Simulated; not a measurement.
# BH₃ (triplet): inputs that go wrong at distance B1–H4 = 2.831 Å

2 inputs are run for BH₃ (triplet) as typed; the log has to tell whether the result can be used and what must change.

Computed with an electronic-structure code, Gaussian basis. Level: the settings change from run to run.

18 further runs of the same task are left out: 14 that didn't finish, 4 set aside as unsound or not needed.

### 1 The system

The geometry derives from a PBE0/def2-TZVP stationary point (not a proven minimum). One bond is set to the value named and the two fragments are kept rigid.

4 atoms, charge 0, spin multiplicity 3.

Atoms are counted from 1 here; the program's logs count them from 0.

Bond lengths: B1–H2 1.281 Å, B1–H3 1.186 Å. Angles: H2–B1–H3 117.7°.

### 2 Try 1

Contents of in.yaml:

```yaml
crystal:
  periodic: [false, false, false]
  atoms:
    - {symbol: B, position_ang: [-0.152464, 0.047542, 0.184351]}
    - {symbol: H, position_ang: [0.273846, 0.586620, -0.896588]}
    - {symbol: H, position_ang: [0.571915, 0.047486, 1.123921]}
    - {symbol: H, position_ang: [0.789547, -1.144028, -2.204653]}
basis:
  gaussian: {orbitals: cc-pVDZ}
magnetization: {spin_polarized: false, initial_magnetization: 2}
correlation: {method: sc_nevpt2, electrons: valence, active_space: {window: {electrons: 2, orbitals: 1}}}
```

The run is started by

```console
> dft run in.yaml --threads 1 --pin off --events-out ev --progress --plain --max-ram 2393MiB
```

Output:

```text
Functional definition: HF
  name "HF"
  cite "Fock, Z. Phys. 61, 126 (1930) doi:10.1007/BF01340294"
  parent pbe
  exchange = exact_x
  correlation = 0
262 factors; integrals over basis functions are off by at most 1.0e-3 eV
mean field evaluation 1: about -712.7352 eV, gradient 9.9e0 eV
mean field evaluation 2: about -712.7359 eV, gradient 9.9e0 eV
mean field evaluation 4: about -714.1357 eV, gradient 5.2e-1 eV
mean field evaluation 8: about -714.1391 eV, gradient 5.1e-4 eV
mean field -714.13909693 eV, -26.2441277512 hartree, gradient 2.6e-6 eV, S^2 2.000000; 0 other end points of the search recorded, 0 dependent functions left out
reference -714.13909693 eV, -26.2441277512 hartree; 5, 3 occupied and 24, 26 virtual orbitals, 262 factors
Error: 2 electrons in 1 orbitals form no window around the highest filled level of the reference
```

Run time: 0.09 s. Hardware: 1 thread of Arm Neoverse V2, shared host.

**Diagnosis.** The run stopped with an error. The active window can't be built from these electrons and orbitals. Fix: choose counts that fit the spin, the electrons and the basis.

### 3 Try 2

Contents of in.yaml:

```yaml
crystal:
  periodic: [false, false, false]
  atoms:
    - {symbol: B, position_ang: [-0.152464, 0.047542, 0.184351]}
    - {symbol: H, position_ang: [0.273846, 0.586620, -0.896588]}
    - {symbol: H, position_ang: [0.571915, 0.047486, 1.123921]}
    - {symbol: H, position_ang: [0.789547, -1.144028, -2.204653]}
basis:
  gaussian: {orbitals: "6-31++G**"}
magnetization: {spin_polarized: false, initial_magnetization: 2}
hamiltonian: {xc: r2scan}
correlation: {method: sc_nevpt2, electrons: outside_noble_gas, active_space: {window: {electrons: 4, orbitals: 4}}}
accuracy: high
```

The command is unchanged.

Output:

```text
Error: invalid value for `correlation.active_space`: it starts from restricted Hartree–Fock orbitals; set hamiltonian.xc: hf without magnetization.spin_polarized
```

Wall time 0.03 s (1 thread of Arm Neoverse V2, shared host).

**Diagnosis.** The run was refused. An active space is asked on a functional's orbitals. To mend it, start from Hartree-Fock.

### 4 Summary

| try | level | ended | cause | time |
| --- | --- | --- | --- | --- |
| 1 | NEVPT2(2,1)/cc-pVDZ | stopped by an error | the active window can't be built from these electrons and orbitals | 0.09 s |
| 2 | NEVPT2(4,4)/6-31++G** | refused | an active space is asked on a functional's orbitals | 0.03 s |

1 stopped by an error, 1 refused.
